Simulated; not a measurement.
**Formation enthalpy of some main-group oxides**

Method: PBEsol (unnamed code, plane waves, PAW). References are measured values at room or unstated temperature, uncorrected unless marked, so that the deviations hold thermal and zero-point effects besides the level's error. The table is a random draw of 8 from 9 solids with such references.

Values in eV/atom.

```tsv
solid	reference	PBEsol	deviation (eV/atom)
BiOCl (P4/nmm, No. 129)	-1.268	-1.342	-0.074
CdCO₃ (R-3c, No. 167)	-1.556	-1.411	+0.145
NaIO₃ (Pnma, No. 62)	-0.999	-0.941	+0.058
AlOOH (Pnma, No. 62)	-2.591	-2.390	+0.201
rutile PbO₂	-0.948	-0.874	+0.074
MgCO₃ (R-3c, No. 167)	-2.303	-2.118	+0.185
rock-salt BaO	-2.841	-2.598	+0.243
stishovite (SiO2)	-3.029	-2.783	+0.246
```

Over these 8 solids the mean deviation is +0.135 eV/atom, the mean absolute deviation 0.153 eV/atom (median 0.165 eV/atom), and the worst case stishovite (SiO2) at +0.246 eV/atom; the value is above the reference in 7 of 8 cases. Over all 9, from unrounded values, the mean deviation is +0.148 eV/atom and the mean absolute deviation 0.165 eV/atom (median 0.185 eV/atom).

Spin–orbit coupling is left out, also for the solids with elements from indium on (BiOCl, NaIO3, rutile PbO2, rock-salt BaO); its size isn't shown.

Formation is from the elements' reference phases, gases as molecules.

Differences are worked out from the printed values.

The solids and the elements' reference phases are all relaxed at PBEsol. Caveats: the relaxation could not lower the start's symmetry, so the cell can be a saddle point above a distorted one (NaIO3). The unnamed code's density-functional and Hartree–Fock values are scalar-relativistic unless marked +SOC, with PAW data made under PBE.

Not in this set, of the main-group oxides with a reference value in our tables and a result at some level: 35 for a reference of another kind, counted apart; 18 for no value at PBEsol (not run, a failed fit, an unstable or unbound cell, or a value held back for tests); 3 for a run that failed a test (PBEsol). These can be a level's best or worst cases. At least 46 more with a reference value are held back for tests. Solids without a released value at any level aren't counted. Sums of energies from LAMMPS, tight-binding programs and other DFT programs aren't taken. Molecular crystals and most layered ones are counted apart; BiOCl, in the table, is layered, and PBEsol has no dispersion term for the attraction between its layers.

References as tabulated in the CRC Handbook; Holland et al. (2018), doi:10.1093/petrology/egy048; Friedrich et al. (2018), arXiv:1811.08952.
